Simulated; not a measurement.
V (bcc (W type)): measured values beside static-lattice DFT from the program (plane waves, PAW), each functional on its own relaxed cell.

Basis and source of the measured values:
- a, V: static lattice; 0 K; static lattice: zero-point anharmonic expansion removed; as given in Daniel Mejia-Rodriguez, S. B. Trickey, Physical review. B. (2018), arXiv:1807.09216
- B₀: static lattice; 0 K; corrected for temperature and zero-point phonon effects; as given in H. Levämäki, M. P. J. Punkkinen, K. Kokko et al., Physical Review B (2014), arXiv:1402.3671
- C11, C12, C44: 0 K or low temperature; 0 K; extrapolated to 0 K; zero-point effects included; as given in Rui Wang, Xiaoxiao Ma, Linfeng Zhang et al., Physical Review Materials (2022), arXiv:2209.12322

```
quantity     measured    LDA    PBE  PBE+D3(BJ)  PBEsol  r²SCAN  r²SCAN+D4
-----------  --------  -----  -----  ----------  ------  ------  ---------
a (Å)               ?  2.926  2.996       2.950   2.958   2.982      2.976
V (Å³/atom)         ?  12.52  13.45       12.84   12.94   13.26      13.18
B₀ (GPa)            ?    210    182         198     197     192        195
C11 (GPa)           ?    314    267         295     293     279        283
C12 (GPa)           ?    158    140         150     149     151        153
C44 (GPa)           ?   11.3   23.1        24.2    21.5    16.1       16.1
```

Complete the blanks.


- a (Å), measured: 3.021
- V (Å³/atom), measured: 13.79
- B₀ (GPa), measured: 161
- C11 (GPa), measured: 232
- C12 (GPa), measured: 119
- C44 (GPa), measured: 46.0

Errors where the measurement is reduced to the static lattice: a: LDA -3.2 %, PBE -0.8 %, PBE+D3(BJ) -2.3 %, PBEsol -2.1 %, r²SCAN -1.3 %, r²SCAN+D4 -1.5 %; V: LDA -9.2 %, PBE -2.4 %, PBE+D3(BJ) -6.9 %, PBEsol -6.1 %, r²SCAN -3.8 %, r²SCAN+D4 -4.4 %; B₀: LDA 30.2 %, PBE 12.9 %, PBE+D3(BJ) 23.0 %, PBEsol 22.1 %, r²SCAN 19.5 %, r²SCAN+D4 21.0 %.

Where the basis is not the static lattice, differences also hold thermal and zero-point effects, which the calculations leave out.

Began spin-polarised and lost the moments: V, bcc (W type) with LDA; V, bcc (W type) with PBE; V, bcc (W type) with PBE+D3(BJ); V, bcc (W type) with PBEsol; V, bcc (W type) with r²SCAN; V, bcc (W type) with r²SCAN+D4. All cells were relaxed under the symmetry of their starts (and spin orders); stability against distortions was not tested throughout.

Potentials: the later of the program's two PAW sets.

The program is a plane-wave DFT code.
